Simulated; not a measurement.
Pd (fcc (Cu type)): measured values beside static-lattice DFT from the program (plane waves, PAW), each functional on its own relaxed cell.

Basis and source of the measured values:
- a, V: static lattice; 0 K; static lattice: zero-point anharmonic expansion removed; as given in Daniel Mejia-Rodriguez, S. B. Trickey, Physical review. B. (2018), arXiv:1807.09216
- B₀: static lattice; 0 K; zero-point energy and finite temperature contributions removed; as given in Vázquez-Parga, Fernández-Martínez, Viñes, J. Chem. Theory Comput. (2023), doi:10.1021/acs.jctc.3c00612
- C11, C12, C44: 0 K or low temperature; 0 K; extrapolated to 0 K; zero-point effects included; as given in Cristiano Malica, Andrea Dal Corso, Journal of Physics Condensed Matter (2021), arXiv:2109.00459

```tsv
quantity	measured	PBE	PBEsol	r²SCAN
a (Å)	?	3.943	3.875	3.915
V (Å³/atom)	?	15.32	14.54	15.00
B₀ (GPa)	?	166	205	182
C11 (GPa)	?	–	250	224
C12 (GPa)	?	–	183	160
C44 (GPa)	?	–	87.8	79.6
```

### Question
Some entries are withheld; supply them.

### Answer

- a (Å), measured: 3.876
- V (Å³/atom), measured: 14.56
- B₀ (GPa), measured: 195
- C11 (GPa), measured: 234
- C12 (GPa), measured: 176
- C44 (GPa), measured: 71.2

Errors where the measurement is reduced to the static lattice: a: PBE 1.7 %, PBEsol 0.0 %, r²SCAN 1.0 %; V: PBE 5.3 %, PBEsol -0.1 %, r²SCAN 3.0 %; B₀: PBE -15.0 %, PBEsol 4.9 %, r²SCAN -6.7 %.

Where the basis is not the static lattice, differences also hold thermal and zero-point effects, which the calculations leave out.

Spin orders computed, not proven ground states: Pd, fcc (Cu type) with PBE ferromagnetic; Pd, fcc (Cu type) with r²SCAN ferromagnetic. Began spin-polarised and lost the moments: Pd, fcc (Cu type) with PBEsol. All cells were relaxed under the symmetry of their starts (and spin orders); stability against distortions was not tested throughout. Scalar-relativistic: spin–orbit coupling is off unless named, which matters more the heavier the elements.

Potentials: the earlier of the program's two PAW sets. The files were generated under PBE; for other functionals the program regenerates the frozen cores, and for LDA and PBEsol the local potential too.

The program is a plane-wave DFT code.
